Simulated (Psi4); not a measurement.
**CS (carbon monosulfide) at N12-SX/heavy-aug-cc-pVDZ (sfX2C, density fitting)**

What is the energy change on altering one bond length of CS (carbon monosulfide) at N12-SX/heavy-aug-cc-pVDZ (sfX2C, density fitting)? The job is set up through a Python script.

The results are computed with Psi4 1.11.

1 further run of the same task is left out (set aside as unsound or not needed).

**Measured values to compare with.**

NIST CCCBDB quotes, for the gas: dipole moment 1.98 D.

How close the calculation comes is told below.

## Step 1: The system as given

CS: 2 atoms, total charge 0, spin state singlet. As SMILES, `[C-]#[S+]`. The bond length is the measured one.

Bond lengths: C1–S2 1.535 Å.

## Step 2: Vibrational wavenumbers at N12-SX/heavy-aug-cc-pVDZ (sfX2C, density fitting)

Contents of cs.sdf:

```

     RDKit          3D

  2  1  0  0  0  0  0  0  0  0999 V2000
    0.0000    0.0000    0.0000 C   0  0  0  0  0  0  0  0  0  0  0  0
    0.0000    0.0000    1.5349 S   0  0  0  0  0  0  0  0  0  0  0  0
  2  1  3  0
M  CHG  2   1  -1   2   1
M  END
$$$$
```

Contents of run.py:

```python
import psi4
from rdkit import Chem

psi4.set_memory(1600000000)
psi4.set_num_threads(1)
psi4.core.set_output_file('cs.out', False)

rd = Chem.SDMolSupplier('cs.sdf', removeHs=False, sanitize=False)[0]
xyz = rd.GetConformer().GetPositions()
atoms = '\n'.join(f'{a.GetSymbol()} {x:.4f} {y:.4f} {z:.4f}' for a, (x, y, z) in zip(rd.GetAtoms(), xyz))
m = psi4.geometry('0 1\n' + atoms + '')

psi4.set_options(dict(basis='heavy-aug-cc-pVDZ', rotational_symmetry_number=1, relativistic='x2c'))

e_tot, wfn = psi4.frequencies('n12-sx', return_wfn=True)
print(f'n12-sx energy: {e_tot:.10f} Eh')
print('wavenumbers / cm^-1:', wfn.frequencies().np.round(1))
for k in ('ZPVE', 'ENTHALPY', 'GIBBS FREE ENERGY'):
    print(f'{k}: {psi4.variable(k):.8f} Eh')
```

Started as:

```bash
python run.py
```

cs.out:

```text
[...]
  Running in c2v symmetry.
[...]
  Nuclear repulsion =   33.097278144713016
[...]
  Multiplicity = 1
[...]
  Nalpha       = 11
  Nbeta        = 11
[...]
    Number of basis functions: 50
[...]
    WARNING: The X2C and Dirac Hamiltonians have substatially different eigenvalues!
             This is probably caused by the recontraction of the basis set.
[...]
   @DF-RKS iter   1:  -436.94832635504360   -1.93217e-01   1.76830e-02 DIIS/ADIIS
[...]
    WARNING: The X2C and Dirac Hamiltonians have substatially different eigenvalues!
             This is probably caused by the recontraction of the basis set.
[...]
    WARNING: The X2C and Dirac Hamiltonians have substatially different eigenvalues!
             This is probably caused by the recontraction of the basis set.
[...]
  Running in cs symmetry.
[...]
    WARNING: The X2C and Dirac Hamiltonians have substatially different eigenvalues!
             This is probably caused by the recontraction of the basis set.
[...]
    WARNING: The X2C and Dirac Hamiltonians have substatially different eigenvalues!
             This is probably caused by the recontraction of the basis set.
[...]
   @DF-RKS iter  12:  -437.11041121570003   -2.27374e-13   1.09716e-11 DIIS
[...]
    Orbital Energies [Eh]
    ---------------------
    Doubly Occupied:
       1Ap   -89.560083     2Ap   -10.348798     3Ap    -7.951089
       4Ap    -5.954697     1App   -5.954007     5Ap    -5.954007
       6Ap    -0.843778     7Ap    -0.521935     2App   -0.354948
       8Ap    -0.354948     9Ap    -0.314092
[...]
  @DF-RKS Final Energy:  -437.11041121570003
   => Energetics <=
    Nuclear Repulsion Energy =             33.0972725087364239
    One-Electron Energy =                -666.9270119990840158
    Two-Electron Energy =                 220.4276852552130208
    DFT Exchange-Correlation Energy =     -23.7083569805654157
    Empirical Dispersion Energy =           0.0000000000000000
    VV10 Nonlocal Energy =                  0.0000000000000000
    Total Energy =                       -437.1104112157000259
[...]
 Multipole Moments:
 ------------------------------------------------------------------------------------
     Multipole            Electronic (a.u.)      Nuclear  (a.u.)        Total (a.u.)
 ------------------------------------------------------------------------------------
 L = 1.  Multiply by 2.5417464519 to convert [e a0] to [Debye]
 Dipole X            :          0.0000000            0.0000000            0.0000000
 Dipole Y            :          0.0004089            0.0000065            0.0004154
 Dipole Z            :          0.7006753            0.0110537            0.7117290
 Magnitude           :                                                    0.7117291
[...]
  ==> Harmonic Vibrational Analysis <==
[...]
  Freq [cm^-1]                1359.7112
[...]
  IR activ [km/mol]            85.6157
[...]
  Total E_0, Enthalpy at 0 [K]                                                         -437.10731356 [Eh]
[...]
  Total H, Enthalpy at  298.15 [K]                                                     -437.10400014 [Eh]
[...]
  Total G, Gibbs energy at  298.15 [K]                                                 -437.12788547 [Eh]
[...]
```

Standard output:

```text
n12-sx energy: -437.1104112110 Eh
wavenumbers / cm^-1: [1359.7]
ZPVE: 0.00309765 Eh
ENTHALPY: -437.10400014 Eh
GIBBS FREE ENERGY: -437.12788547 Eh
```

Wall time 12 s (1 thread of AMD EPYC 7B13 (Zen 3), shared host); peak memory 0.37 GiB.

## Step 3: The distorted shape: a single-point energy at N12-SX/heavy-aug-cc-pVDZ (sfX2C, density fitting)

Contents of job.py:

```python
import psi4

psi4.set_memory(1600000000)
psi4.set_num_threads(1)
psi4.set_output_file('cs.out', False)

m = psi4.geometry("""
0 1
C      0.00000000     0.00000000    -2.03043324
S      0.00000000     0.00000000     2.90061811
units au
""")

psi4.set_options({
    'basis': 'heavy-aug-cc-pVDZ',
    'relativistic': 'x2c',
})

e_tot = psi4.energy("n12-sx")
print(f'n12-sx energy: {e_tot:.10f} Eh')
for k, v in sorted(psi4.core.scalar_variables().items()):
    print(f'{k:45s} {v:18.10f}')
```

Started as:

```bash
python job.py
```

cs.out:

```text
[...]
  Running in c2v symmetry.
[...]
  Nuclear repulsion =   19.468464874128721
[...]
  Multiplicity = 1
[...]
  Nalpha       = 11
  Nbeta        = 11
[...]
    Number of basis functions: 50
[...]
    WARNING: The X2C and Dirac Hamiltonians have substatially different eigenvalues!
             This is probably caused by the recontraction of the basis set.
[...]
   @DF-RKS iter   1:  -436.46468965645249   -3.21989e-01   2.26241e-02 ADIIS/DIIS
[...]
   @DF-RKS iter  15:  -436.84740764357150   -6.80586e-10   1.53588e-08 DIIS
[...]
    Orbital Energies [Eh]
    ---------------------
    Doubly Occupied:
       1A1   -89.564795     2A1   -10.495300     3A1    -7.940491
       4A1    -5.948974     1B2    -5.943328     1B1    -5.943328
       5A1    -0.673685     6A1    -0.599334     7A1    -0.303574
       2B2    -0.264866     2B1    -0.264866
[...]
  @DF-RKS Final Energy:  -436.84740764357150
   => Energetics <=
    Nuclear Repulsion Energy =             19.4684648741287205
    One-Electron Energy =                -639.6531936746334850
    Two-Electron Energy =                 206.7987986526274540
    DFT Exchange-Correlation Energy =     -23.4614774956941545
    Empirical Dispersion Energy =           0.0000000000000000
    VV10 Nonlocal Energy =                  0.0000000000000000
    Total Energy =                       -436.8474076435715006
[...]
 Multipole Moments:
 ------------------------------------------------------------------------------------
     Multipole            Electronic (a.u.)      Nuclear  (a.u.)        Total (a.u.)
 ------------------------------------------------------------------------------------
 L = 1.  Multiply by 2.5417464519 to convert [e a0] to [Debye]
 Dipole X            :          0.0000000            0.0000000            0.0000000
 Dipole Y            :          0.0000000            0.0000000            0.0000000
 Dipole Z            :         -0.6270155            0.0187917           -0.6082238
 Magnitude           :                                                    0.6082238
[...]
```

On the terminal:

```text
n12-sx energy: -436.8474076436 Eh
CURRENT ENERGY                                   -436.8474076436
CURRENT REFERENCE ENERGY                         -436.8474076436
DD SOLVATION ENERGY                                 0.0000000000
DFT FUNCTIONAL TOTAL ENERGY                      -436.8474076436
DFT TOTAL ENERGY                                 -436.8474076436
DFT VV10 ENERGY                                     0.0000000000
DFT XC ENERGY                                     -23.4614774957
GRID ELECTRONS ALPHA                               10.9999998548
GRID ELECTRONS BETA                                10.9999998548
GRID ELECTRONS TOTAL                               21.9999997097
NUCLEAR REPULSION ENERGY                           19.4684648741
ONE-ELECTRON ENERGY                              -639.6531936746
PCM POLARIZATION ENERGY                             0.0000000000
PE ENERGY                                           0.0000000000
SCF ITERATION ENERGY                             -436.8474076436
SCF ITERATIONS                                     15.0000000000
SCF TOTAL ENERGY                                 -436.8474076436
TWO-ELECTRON ENERGY                               206.7987986526
XC GRID RADIAL POINTS                              75.0000000000
XC GRID SPHERICAL POINTS                          302.0000000000
XC GRID TOTAL POINTS                            44170.0000000000
```

Wall time 3.6 s (1 thread of AMD EPYC 7B13 (Zen 3), shared host); peak memory 0.3 GiB.

## Step 4: Summary of results

At N12-SX/heavy-aug-cc-pVDZ (sfX2C, density fitting):

| quantity | value |
| --- | --- |
| first shape: total energy | -437.11041 Eh |
| first shape: dipole moment | 1.81 D |
| first shape: harmonic wavenumber | 1360 cm⁻¹ |
| first shape: zero-point energy | 8.1 kJ/mol |
| first shape: ideal-gas entropy at 298.15 K (symmetry number 1 as used) | 50.3 cal/(mol K) |
| distorted shape: total energy | -436.84741 Eh |
| distorted shape: dipole moment | 1.55 D |
| distorted shape: HOMO energy | -7.21 eV |
| distorted shape: LUMO energy | -5.56 eV |
| distorted shape: HOMO–LUMO gap | 1.65 eV |
| energy change with the C1–S2 bond stretched from 1.535 to 2.609 Å | 7.157 eV |

**Reading.** With the C1–S2 bond stretched from 1.535 to 2.609 Å the energy rises by 7.16 eV (165 kcal/mol). The first shape isn't relaxed at this level, so the change isn't measured from a minimum. A restricted reference can't describe the breaking bond well at this length. The one mode (first shape) is real. The vibrations (first shape) are taken at a shape not relaxed at this level, so they aren't the harmonic values of a minimum. Experiment gives 1.98 D for the dipole moment (NIST CCCBDB), so the computed value is 0.17 D (9 %) too low.
